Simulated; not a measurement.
# BH₃S (triplet): SPW92, PBE, r2SCAN over a scan of the distance B1–H4 along a hydrogen transfer, cc-pVDZ

Aim: run BH₃S (triplet) with these functionals over a scan of the distance B1–H4 along a hydrogen transfer, and hold them against the top wave-function level at the same points.

Computed with an electronic-structure code, Gaussian basis. Level: cc-pVDZ, all electrons in the functionals.

To be run: SPW92, PBE, r2SCAN, at 1.110 Å; 1.194 Å; 1.290 Å; 1.387 Å; 1.483 Å; 1.580 Å; 1.677 Å; 1.773 Å; 1.870 Å.

11 further runs of the same task are left out: 5 for a known fault of the program, 2 for a mislabelled method, 4 that didn't finish.

## Step 1: The system

The geometry derives from fragments relaxed apart (PBE0/def2-TZVP) and kept rigid, so it is no stationary point. A hydrogen atom is moved between rigid fragments.

5 atoms, charge 0, spin multiplicity 3.

Atoms are counted from 1 here; the program's logs count them from 0.

Bond lengths: B1–H2 1.193 Å, B1–H3 1.193 Å, B1–H4 1.193 Å. Angles: H2–B1–H3 120.0°, H2–B1–H4 120.0°, H3–B1–H4 120.0°.

No dispersion term is added.

The geometry shown and the zero of energy belong to the point 1.194 Å. The yardstick, UCCSDT(Q), and other wave-function levels (R restricted, U unrestricted, valence and pair active spaces) come from earlier runs.

## Step 2: SPW92, 1.110 Å

File in.yaml:

```yaml
crystal:
  periodic: [false, false, false]
  atoms:
    - {symbol: B, position_ang: [-2.268574, 0.000000, 0.000000]}
    - {symbol: H, position_ang: [-2.865307, 1.033571, 0.000000]}
    - {symbol: H, position_ang: [-2.865307, -1.033571, 0.000000]}
    - {symbol: H, position_ang: [-1.158574, 0.000000, 0.000000]}
    - {symbol: S, position_ang: [0.981426, 0.000000, 0.000000]}
basis:
  gaussian: {orbitals: cc-pVDZ}
magnetization: {spin_polarized: true, initial_magnetization: 2}
hamiltonian: {xc: {name: SPW92}}
```

Launch:

```bash
$ dft run in.yaml --threads 1 --pin off --events-out ev --progress --plain --max-ram 2393MiB
```

The log of the run, cut to the lines that bear on the results:

```text
Functional definition: SPW92
  name "SPW92"
  cite "Dirac, Proc. Camb. Phil. Soc. 26, 376 (1930) doi:10.1017/S0305004100016108"
  cite "Slater, Phys. Rev. 81, 385 (1951) doi:10.1103/PhysRev.81.385"
  cite "Perdew & Wang, Phys. Rev. B 45, 13244 (1992) doi:10.1103/PhysRevB.45.13244"
[...]
579 factors; their error is unknown
[...]
mean field -11509.57849336 eV, -422.9692081584 hartree, gradient 6.7e-6 eV, S^2 2.002595; 9 other end points of the search recorded, 0 dependent functions left out
reference -11509.57852115 eV, -422.9692091798 hartree; 13, 11 occupied and 34, 36 virtual orbitals, 579 factors
Total energy: -11509.57852115 eV, -422.9692091798 hartree
```

It took 2.6 s on 1 thread of Arm Neoverse V1, shared host.

From the report: ⟨S²⟩ of the determinant 2.003 (pure triplet: 2.00).

## Step 3: SPW92, 1.194 Å

File in.yaml:

```yaml
crystal:
  periodic: [false, false, false]
  atoms:
    - {symbol: B, position_ang: [-2.270406, 0.000000, 0.000000]}
    - {symbol: H, position_ang: [-2.867140, 1.033571, 0.000000]}
    - {symbol: H, position_ang: [-2.867140, -1.033571, 0.000000]}
    - {symbol: H, position_ang: [-1.076941, 0.000000, 0.000000]}
    - {symbol: S, position_ang: [0.979594, 0.000000, 0.000000]}
basis:
  gaussian: {orbitals: cc-pVDZ}
magnetization: {spin_polarized: true, initial_magnetization: 2}
hamiltonian: {xc: {name: SPW92}}
```

The command is unchanged.

The log of the run, cut to the lines that bear on the results:

```text
Functional definition: SPW92
  name "SPW92"
  cite "Dirac, Proc. Camb. Phil. Soc. 26, 376 (1930) doi:10.1017/S0305004100016108"
  cite "Slater, Phys. Rev. 81, 385 (1951) doi:10.1103/PhysRev.81.385"
  cite "Perdew & Wang, Phys. Rev. B 45, 13244 (1992) doi:10.1103/PhysRevB.45.13244"
[...]
579 factors; their error is unknown
[...]
mean field -11509.77739500 eV, -422.9765176591 hartree, gradient 5.4e-6 eV, S^2 2.002828; 9 other end points of the search recorded, 0 dependent functions left out
reference -11509.77742268 eV, -422.9765186763 hartree; 13, 11 occupied and 34, 36 virtual orbitals, 579 factors
Total energy: -11509.77742268 eV, -422.9765186763 hartree
```

Wall time 2.6 s (1 thread of Arm Neoverse V1, shared host).

From the report: ⟨S²⟩ of the determinant 2.003 (pure triplet: 2.00).

## Step 4: SPW92, 1.290 Å

File in.yaml:

```yaml
crystal:
  periodic: [false, false, false]
  atoms:
    - {symbol: B, position_ang: [-2.272526, 0.000000, 0.000000]}
    - {symbol: H, position_ang: [-2.869260, 1.033571, 0.000000]}
    - {symbol: H, position_ang: [-2.869260, -1.033571, 0.000000]}
    - {symbol: H, position_ang: [-0.982526, 0.000000, 0.000000]}
    - {symbol: S, position_ang: [0.977474, 0.000000, 0.000000]}
basis:
  gaussian: {orbitals: cc-pVDZ}
magnetization: {spin_polarized: true, initial_magnetization: 2}
hamiltonian: {xc: {name: SPW92}}
```

Launched as before.

The log of the run, cut to the lines that bear on the results:

```text
Functional definition: SPW92
  name "SPW92"
  cite "Dirac, Proc. Camb. Phil. Soc. 26, 376 (1930) doi:10.1017/S0305004100016108"
  cite "Slater, Phys. Rev. 81, 385 (1951) doi:10.1103/PhysRev.81.385"
  cite "Perdew & Wang, Phys. Rev. B 45, 13244 (1992) doi:10.1103/PhysRevB.45.13244"
[...]
579 factors; their error is unknown
[...]
mean field -11509.80988080 eV, -422.9777114900 hartree, gradient 3.5e-6 eV, S^2 2.003088; 9 other end points of the search recorded, 0 dependent functions left out
reference -11509.80990836 eV, -422.9777125029 hartree; 13, 11 occupied and 34, 36 virtual orbitals, 579 factors
Total energy: -11509.80990836 eV, -422.9777125029 hartree
```

Run time: 2.6 s. Hardware: 1 thread of Arm Neoverse V1, shared host.

From the report: ⟨S²⟩ of the determinant 2.003 (pure triplet: 2.00).

From 1.194 Å: -0.7 kcal/mol.

## Step 5: SPW92, 1.387 Å

File in.yaml:

```yaml
crystal:
  periodic: [false, false, false]
  atoms:
    - {symbol: B, position_ang: [-2.274656, 0.000000, 0.000000]}
    - {symbol: H, position_ang: [-2.871390, 1.033571, 0.000000]}
    - {symbol: H, position_ang: [-2.871390, -1.033571, 0.000000]}
    - {symbol: H, position_ang: [-0.887656, 0.000000, 0.000000]}
    - {symbol: S, position_ang: [0.975344, 0.000000, 0.000000]}
basis:
  gaussian: {orbitals: cc-pVDZ}
magnetization: {spin_polarized: true, initial_magnetization: 2}
hamiltonian: {xc: {name: SPW92}}
```

Same command.

The log of the run, cut to the lines that bear on the results:

```text
Functional definition: SPW92
  name "SPW92"
  cite "Dirac, Proc. Camb. Phil. Soc. 26, 376 (1930) doi:10.1017/S0305004100016108"
  cite "Slater, Phys. Rev. 81, 385 (1951) doi:10.1103/PhysRev.81.385"
  cite "Perdew & Wang, Phys. Rev. B 45, 13244 (1992) doi:10.1103/PhysRevB.45.13244"
[...]
579 factors; their error is unknown
[...]
mean field -11509.72474195 eV, -422.9745826951 hartree, gradient 5.0e-6 eV, S^2 2.003259; 15 other end points of the search recorded, 0 dependent functions left out
reference -11509.72476945 eV, -422.9745837055 hartree; 13, 11 occupied and 34, 36 virtual orbitals, 579 factors
Total energy: -11509.72476945 eV, -422.9745837055 hartree
```

Wall time 3.8 s (1 thread of Arm Neoverse V1, shared host).

From the report: ⟨S²⟩ of the determinant 2.003 (pure triplet: 2.00).

From 1.194 Å: +1.2 kcal/mol.

## Step 6: SPW92, 1.483 Å

File in.yaml:

```yaml
crystal:
  periodic: [false, false, false]
  atoms:
    - {symbol: B, position_ang: [-2.276765, 0.000000, 0.000000]}
    - {symbol: H, position_ang: [-2.873498, 1.033571, 0.000000]}
    - {symbol: H, position_ang: [-2.873498, -1.033571, 0.000000]}
    - {symbol: H, position_ang: [-0.793765, 0.000000, 0.000000]}
    - {symbol: S, position_ang: [0.973235, 0.000000, 0.000000]}
basis:
  gaussian: {orbitals: cc-pVDZ}
magnetization: {spin_polarized: true, initial_magnetization: 2}
hamiltonian: {xc: {name: SPW92}}
```

Launched as before.

The log of the run, cut to the lines that bear on the results:

```text
Functional definition: SPW92
  name "SPW92"
  cite "Dirac, Proc. Camb. Phil. Soc. 26, 376 (1930) doi:10.1017/S0305004100016108"
  cite "Slater, Phys. Rev. 81, 385 (1951) doi:10.1103/PhysRev.81.385"
  cite "Perdew & Wang, Phys. Rev. B 45, 13244 (1992) doi:10.1103/PhysRevB.45.13244"
[...]
579 factors; their error is unknown
[...]
mean field -11509.59496726 eV, -422.9698135631 hartree, gradient 7.5e-7 eV, S^2 2.003260; 13 other end points of the search recorded, 0 dependent functions left out
reference -11509.59499476 eV, -422.9698145736 hartree; 13, 11 occupied and 34, 36 virtual orbitals, 579 factors
Total energy: -11509.59499476 eV, -422.9698145736 hartree
```

It took 3.8 s on 1 thread of Arm Neoverse V1, shared host.

From the report: ⟨S²⟩ of the determinant 2.003 (pure triplet: 2.00).

From 1.194 Å: +4.2 kcal/mol.

## Step 7: SPW92, 1.580 Å

File in.yaml:

```yaml
crystal:
  periodic: [false, false, false]
  atoms:
    - {symbol: B, position_ang: [-2.278895, 0.000000, 0.000000]}
    - {symbol: H, position_ang: [-2.875628, 1.033571, 0.000000]}
    - {symbol: H, position_ang: [-2.875628, -1.033571, 0.000000]}
    - {symbol: H, position_ang: [-0.698895, 0.000000, 0.000000]}
    - {symbol: S, position_ang: [0.971105, 0.000000, 0.000000]}
basis:
  gaussian: {orbitals: cc-pVDZ}
magnetization: {spin_polarized: true, initial_magnetization: 2}
hamiltonian: {xc: {name: SPW92}}
```

Same command.

The log of the run, cut to the lines that bear on the results:

```text
Functional definition: SPW92
  name "SPW92"
  cite "Dirac, Proc. Camb. Phil. Soc. 26, 376 (1930) doi:10.1017/S0305004100016108"
  cite "Slater, Phys. Rev. 81, 385 (1951) doi:10.1103/PhysRev.81.385"
  cite "Perdew & Wang, Phys. Rev. B 45, 13244 (1992) doi:10.1103/PhysRevB.45.13244"
[...]
579 factors; their error is unknown
[...]
mean field -11509.46635434 eV, -422.9650871256 hartree, gradient 9.3e-6 eV, S^2 2.003081; 13 other end points of the search recorded, 0 dependent functions left out
reference -11509.46638190 eV, -422.9650881384 hartree; 13, 11 occupied and 34, 36 virtual orbitals, 579 factors
Total energy: -11509.46638190 eV, -422.9650881384 hartree
```

Wall time 3.7 s (1 thread of Arm Neoverse V1, shared host).

From the report: ⟨S²⟩ of the determinant 2.003 (pure triplet: 2.00).

From 1.194 Å: +7.2 kcal/mol.

## Step 8: SPW92, 1.677 Å

File in.yaml:

```yaml
crystal:
  periodic: [false, false, false]
  atoms:
    - {symbol: B, position_ang: [-2.281025, 0.000000, 0.000000]}
    - {symbol: H, position_ang: [-2.877758, 1.033571, 0.000000]}
    - {symbol: H, position_ang: [-2.877758, -1.033571, 0.000000]}
    - {symbol: H, position_ang: [-0.604025, 0.000000, 0.000000]}
    - {symbol: S, position_ang: [0.968975, 0.000000, 0.000000]}
basis:
  gaussian: {orbitals: cc-pVDZ}
magnetization: {spin_polarized: true, initial_magnetization: 2}
hamiltonian: {xc: {name: SPW92}}
```

Same command.

The log of the run, cut to the lines that bear on the results:

```text
Functional definition: SPW92
  name "SPW92"
  cite "Dirac, Proc. Camb. Phil. Soc. 26, 376 (1930) doi:10.1017/S0305004100016108"
  cite "Slater, Phys. Rev. 81, 385 (1951) doi:10.1103/PhysRev.81.385"
  cite "Perdew & Wang, Phys. Rev. B 45, 13244 (1992) doi:10.1103/PhysRevB.45.13244"
[...]
579 factors; their error is unknown
[...]
mean field -11509.36298476 eV, -422.9612883635 hartree, gradient 1.5e-6 eV, S^2 2.002796; 13 other end points of the search recorded, 0 dependent functions left out
reference -11509.36301242 eV, -422.9612893798 hartree; 13, 11 occupied and 34, 36 virtual orbitals, 579 factors
Total energy: -11509.36301242 eV, -422.9612893798 hartree
```

Run time: 3.7 s. Hardware: 1 thread of Arm Neoverse V1, shared host.

From the report: ⟨S²⟩ of the determinant 2.003 (pure triplet: 2.00).

From 1.194 Å: +9.6 kcal/mol.

## Step 9: SPW92, 1.773 Å

File in.yaml:

```yaml
crystal:
  periodic: [false, false, false]
  atoms:
    - {symbol: B, position_ang: [-2.283133, 0.000000, 0.000000]}
    - {symbol: H, position_ang: [-2.879866, 1.033571, 0.000000]}
    - {symbol: H, position_ang: [-2.879866, -1.033571, 0.000000]}
    - {symbol: H, position_ang: [-0.510133, 0.000000, 0.000000]}
    - {symbol: S, position_ang: [0.966867, 0.000000, 0.000000]}
basis:
  gaussian: {orbitals: cc-pVDZ}
magnetization: {spin_polarized: true, initial_magnetization: 2}
hamiltonian: {xc: {name: SPW92}}
```

Launched as before.

The log of the run, cut to the lines that bear on the results:

```text
Functional definition: SPW92
  name "SPW92"
  cite "Dirac, Proc. Camb. Phil. Soc. 26, 376 (1930) doi:10.1017/S0305004100016108"
  cite "Slater, Phys. Rev. 81, 385 (1951) doi:10.1103/PhysRev.81.385"
  cite "Perdew & Wang, Phys. Rev. B 45, 13244 (1992) doi:10.1103/PhysRevB.45.13244"
[...]
579 factors; their error is unknown
[...]
mean field -11509.27342996 eV, -422.9579972853 hartree, gradient 7.2e-6 eV, S^2 2.002509; 13 other end points of the search recorded, 0 dependent functions left out
reference -11509.27345772 eV, -422.9579983054 hartree; 13, 11 occupied and 34, 36 virtual orbitals, 579 factors
Total energy: -11509.27345772 eV, -422.9579983054 hartree
```

Run time: 3.8 s. Hardware: 1 thread of Arm Neoverse V1, shared host.

From the report: ⟨S²⟩ of the determinant 2.003 (pure triplet: 2.00).

From 1.194 Å: +11.6 kcal/mol.

## Step 10: SPW92, 1.870 Å

File in.yaml:

```yaml
crystal:
  periodic: [false, false, false]
  atoms:
    - {symbol: B, position_ang: [-2.285263, 0.000000, 0.000000]}
    - {symbol: H, position_ang: [-2.881996, 1.033571, 0.000000]}
    - {symbol: H, position_ang: [-2.881996, -1.033571, 0.000000]}
    - {symbol: H, position_ang: [-0.415263, 0.000000, 0.000000]}
    - {symbol: S, position_ang: [0.964737, 0.000000, 0.000000]}
basis:
  gaussian: {orbitals: cc-pVDZ}
magnetization: {spin_polarized: true, initial_magnetization: 2}
hamiltonian: {xc: {name: SPW92}}
```

The command is unchanged.

The log of the run, cut to the lines that bear on the results:

```text
Functional definition: SPW92
  name "SPW92"
  cite "Dirac, Proc. Camb. Phil. Soc. 26, 376 (1930) doi:10.1017/S0305004100016108"
  cite "Slater, Phys. Rev. 81, 385 (1951) doi:10.1103/PhysRev.81.385"
  cite "Perdew & Wang, Phys. Rev. B 45, 13244 (1992) doi:10.1103/PhysRevB.45.13244"
[...]
579 factors; their error is unknown
[...]
mean field -11509.14081750 eV, -422.9531238674 hartree, gradient 9.9e-7 eV, S^2 2.002294; 12 other end points of the search recorded, 0 dependent functions left out
reference -11509.14084535 eV, -422.9531248907 hartree; 13, 11 occupied and 34, 36 virtual orbitals, 579 factors
Total energy: -11509.14084535 eV, -422.9531248907 hartree
```

It took 3.6 s on 1 thread of Arm Neoverse V1, shared host.

From the report: ⟨S²⟩ of the determinant 2.002 (pure triplet: 2.00).

From 1.194 Å: +14.7 kcal/mol.

## Step 11: PBE, 1.110 Å

File in.yaml:

```yaml
crystal:
  periodic: [false, false, false]
  atoms:
    - {symbol: B, position_ang: [-2.268574, 0.000000, 0.000000]}
    - {symbol: H, position_ang: [-2.865307, 1.033571, 0.000000]}
    - {symbol: H, position_ang: [-2.865307, -1.033571, 0.000000]}
    - {symbol: H, position_ang: [-1.158574, 0.000000, 0.000000]}
    - {symbol: S, position_ang: [0.981426, 0.000000, 0.000000]}
basis:
  gaussian: {orbitals: cc-pVDZ}
magnetization: {spin_polarized: true, initial_magnetization: 2}
hamiltonian: {xc: {name: PBE}}
output: {orbitals: {seedname: orbitals}}
```

Launched as before.

The log of the run, cut to the lines that bear on the results:

```text
Functional definition: PBE
  name "PBE"
  cite "Perdew, Burke & Ernzerhof, Phys. Rev. Lett. 77, 3865 (1996) doi:10.1103/PhysRevLett.77.3865"
  parent pbe
[...]
579 factors; their error is unknown
[...]
mean field -11550.28200884 eV, -424.4650347624 hartree, gradient 6.8e-6 eV, S^2 2.002797; 9 other end points of the search recorded, 0 dependent functions left out
reference -11550.28203927 eV, -424.4650358808 hartree; 13, 11 occupied and 34, 36 virtual orbitals, 579 factors
Total energy: -11550.28203927 eV, -424.4650358808 hartree
```

Run time: 6 s. Hardware: 1 thread of Arm Neoverse V1, shared host.

From the report: ⟨S²⟩ of the determinant 2.003 (pure triplet: 2.00).

## Step 12: PBE, 1.194 Å

File in.yaml:

```yaml
crystal:
  periodic: [false, false, false]
  atoms:
    - {symbol: B, position_ang: [-2.270406, 0.000000, 0.000000]}
    - {symbol: H, position_ang: [-2.867140, 1.033571, 0.000000]}
    - {symbol: H, position_ang: [-2.867140, -1.033571, 0.000000]}
    - {symbol: H, position_ang: [-1.076941, 0.000000, 0.000000]}
    - {symbol: S, position_ang: [0.979594, 0.000000, 0.000000]}
basis:
  gaussian: {orbitals: cc-pVDZ}
magnetization: {spin_polarized: true, initial_magnetization: 2}
hamiltonian: {xc: {name: PBE}}
output: {orbitals: {seedname: orbitals}}
```

Launched as before.

The log of the run, cut to the lines that bear on the results:

```text
Functional definition: PBE
  name "PBE"
  cite "Perdew, Burke & Ernzerhof, Phys. Rev. Lett. 77, 3865 (1996) doi:10.1103/PhysRevLett.77.3865"
  parent pbe
[...]
579 factors; their error is unknown
[...]
mean field -11550.44761187 eV, -424.4711205615 hartree, gradient 9.5e-6 eV, S^2 2.003017; 9 other end points of the search recorded, 0 dependent functions left out
reference -11550.44764215 eV, -424.4711216744 hartree; 13, 11 occupied and 34, 36 virtual orbitals, 579 factors
Total energy: -11550.44764215 eV, -424.4711216744 hartree
```

Run time: 6 s. Hardware: 1 thread of Arm Neoverse V1, shared host.

From the report: ⟨S²⟩ of the determinant 2.003 (pure triplet: 2.00).

## Step 13: PBE, 1.290 Å

File in.yaml:

```yaml
crystal:
  periodic: [false, false, false]
  atoms:
    - {symbol: B, position_ang: [-2.272526, 0.000000, 0.000000]}
    - {symbol: H, position_ang: [-2.869260, 1.033571, 0.000000]}
    - {symbol: H, position_ang: [-2.869260, -1.033571, 0.000000]}
    - {symbol: H, position_ang: [-0.982526, 0.000000, 0.000000]}
    - {symbol: S, position_ang: [0.977474, 0.000000, 0.000000]}
basis:
  gaussian: {orbitals: cc-pVDZ}
magnetization: {spin_polarized: true, initial_magnetization: 2}
hamiltonian: {xc: {name: PBE}}
output: {orbitals: {seedname: orbitals}}
```

The command is unchanged.

The log of the run, cut to the lines that bear on the results:

```text
Functional definition: PBE
  name "PBE"
  cite "Perdew, Burke & Ernzerhof, Phys. Rev. Lett. 77, 3865 (1996) doi:10.1103/PhysRevLett.77.3865"
  parent pbe
[...]
579 factors; their error is unknown
[...]
mean field -11550.44396300 eV, -424.4709864682 hartree, gradient 7.7e-6 eV, S^2 2.003430; 9 other end points of the search recorded, 0 dependent functions left out
reference -11550.44399311 eV, -424.4709875747 hartree; 13, 11 occupied and 34, 36 virtual orbitals, 579 factors
Total energy: -11550.44399311 eV, -424.4709875747 hartree
```

Wall time 6 s (1 thread of Arm Neoverse V1, shared host).

From the report: ⟨S²⟩ of the determinant 2.003 (pure triplet: 2.00).

From 1.194 Å: +0.1 kcal/mol.

## Step 14: PBE, 1.387 Å

File in.yaml:

```yaml
crystal:
  periodic: [false, false, false]
  atoms:
    - {symbol: B, position_ang: [-2.274656, 0.000000, 0.000000]}
    - {symbol: H, position_ang: [-2.871390, 1.033571, 0.000000]}
    - {symbol: H, position_ang: [-2.871390, -1.033571, 0.000000]}
    - {symbol: H, position_ang: [-0.887656, 0.000000, 0.000000]}
    - {symbol: S, position_ang: [0.975344, 0.000000, 0.000000]}
basis:
  gaussian: {orbitals: cc-pVDZ}
magnetization: {spin_polarized: true, initial_magnetization: 2}
hamiltonian: {xc: {name: PBE}}
output: {orbitals: {seedname: orbitals}}
```

Launched as before.

The log of the run, cut to the lines that bear on the results:

```text
Functional definition: PBE
  name "PBE"
  cite "Perdew, Burke & Ernzerhof, Phys. Rev. Lett. 77, 3865 (1996) doi:10.1103/PhysRevLett.77.3865"
  parent pbe
[...]
579 factors; their error is unknown
[...]
mean field -11550.32760257 eV, -424.4667103012 hartree, gradient 5.8e-6 eV, S^2 2.004064; 11 other end points of the search recorded, 0 dependent functions left out
reference -11550.32763255 eV, -424.4667114031 hartree; 13, 11 occupied and 34, 36 virtual orbitals, 579 factors
Total energy: -11550.32763255 eV, -424.4667114031 hartree
```

Wall time 7 s (1 thread of Arm Neoverse V1, shared host).

From the report: ⟨S²⟩ of the determinant 2.004 (pure triplet: 2.00).

From 1.194 Å: +2.8 kcal/mol.

## Step 15: PBE, 1.483 Å

File in.yaml:

```yaml
crystal:
  periodic: [false, false, false]
  atoms:
    - {symbol: B, position_ang: [-2.276765, 0.000000, 0.000000]}
    - {symbol: H, position_ang: [-2.873498, 1.033571, 0.000000]}
    - {symbol: H, position_ang: [-2.873498, -1.033571, 0.000000]}
    - {symbol: H, position_ang: [-0.793765, 0.000000, 0.000000]}
    - {symbol: S, position_ang: [0.973235, 0.000000, 0.000000]}
basis:
  gaussian: {orbitals: cc-pVDZ}
magnetization: {spin_polarized: true, initial_magnetization: 2}
hamiltonian: {xc: {name: PBE}}
output: {orbitals: {seedname: orbitals}}
```

Launched as before.

The log of the run, cut to the lines that bear on the results:

```text
Functional definition: PBE
  name "PBE"
  cite "Perdew, Burke & Ernzerhof, Phys. Rev. Lett. 77, 3865 (1996) doi:10.1103/PhysRevLett.77.3865"
  parent pbe
[...]
579 factors; their error is unknown
[...]
mean field -11550.17527831 eV, -424.4611124878 hartree, gradient 6.8e-6 eV, S^2 2.004848; 13 other end points of the search recorded, 0 dependent functions left out
reference -11550.17530827 eV, -424.4611135890 hartree; 13, 11 occupied and 34, 36 virtual orbitals, 579 factors
Total energy: -11550.17530827 eV, -424.4611135890 hartree
```

Run time: 7.5 s. Hardware: 1 thread of Arm Neoverse V1, shared host.

From the report: ⟨S²⟩ of the determinant 2.005 (pure triplet: 2.00).

From 1.194 Å: +6.3 kcal/mol.

## Step 16: PBE, 1.580 Å

File in.yaml:

```yaml
crystal:
  periodic: [false, false, false]
  atoms:
    - {symbol: B, position_ang: [-2.278895, 0.000000, 0.000000]}
    - {symbol: H, position_ang: [-2.875628, 1.033571, 0.000000]}
    - {symbol: H, position_ang: [-2.875628, -1.033571, 0.000000]}
    - {symbol: H, position_ang: [-0.698895, 0.000000, 0.000000]}
    - {symbol: S, position_ang: [0.971105, 0.000000, 0.000000]}
basis:
  gaussian: {orbitals: cc-pVDZ}
magnetization: {spin_polarized: true, initial_magnetization: 2}
hamiltonian: {xc: {name: PBE}}
output: {orbitals: {seedname: orbitals}}
```

The command is unchanged.

The log of the run, cut to the lines that bear on the results:

```text
Functional definition: PBE
  name "PBE"
  cite "Perdew, Burke & Ernzerhof, Phys. Rev. Lett. 77, 3865 (1996) doi:10.1103/PhysRevLett.77.3865"
  parent pbe
[...]
579 factors; their error is unknown
[...]
mean field -11550.03611739 eV, -424.4559984186 hartree, gradient 9.3e-7 eV, S^2 2.005501; 12 other end points of the search recorded, 0 dependent functions left out
reference -11550.03614746 eV, -424.4559995234 hartree; 13, 11 occupied and 34, 36 virtual orbitals, 579 factors
Total energy: -11550.03614746 eV, -424.4559995234 hartree
```

Wall time 8.5 s (1 thread of Arm Neoverse V1, shared host).

From the report: ⟨S²⟩ of the determinant 2.006 (pure triplet: 2.00).

From 1.194 Å: +9.5 kcal/mol.

(Continued in part 2 of 2.)
